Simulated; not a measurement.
According to PBEsol in a plane-wave PAW code, Cu3Au in the Cu3Au type structure (Pm-3m) relaxes to a = 3.713 Å. Au has 12 nearest neighbours from 2.63 Å (cuboctahedral); Cu has 12 nearest neighbours from 2.63 Å (cuboctahedral). Against the elements it lies at -0.044 eV/atom, with no fitted shifts.

Electronic character: metallic (no gap). Gap from PBEsol with spin–orbit coupling: none (metallic).

The bulk modulus is 171 GPa. The relaxed-ion elastic constants in GPa are C11 = 215, C12 = 149, C44 = 79.6. The elastic constants imply a Debye temperature near 302 K. Bader charges are Au -0.53, Cu +0.18 e.

Measured, for comparison: a (Å) 3.750 [temperature not stated; as given in Niraj K. Nepal, Santosh Adhikari, Jefferson E. Bates et al., Physical review. B. (2019), arXiv:1905.09348] against 3.713; ΔH_f (eV/atom) -0.07 [room temperature; 320 K; as given in Niraj K. Nepal, Santosh Adhikari, Jefferson E. Bates et al., Physical review. B. (2019), arXiv:1905.09348] against -0.04. The calculation is for a static lattice.

Symmetry was held in the PBEsol relaxation. The run is not spin-polarised. As this level gives no gap, shear constants depend on the k-mesh and smearing (Fermi–Dirac, 0.1 eV here). The references are the lowest solids computed at this level, not always the standard phases. Spin–orbit coupling is left out wherever it is not named.

Potentials: the later of the program's two PAW sets.
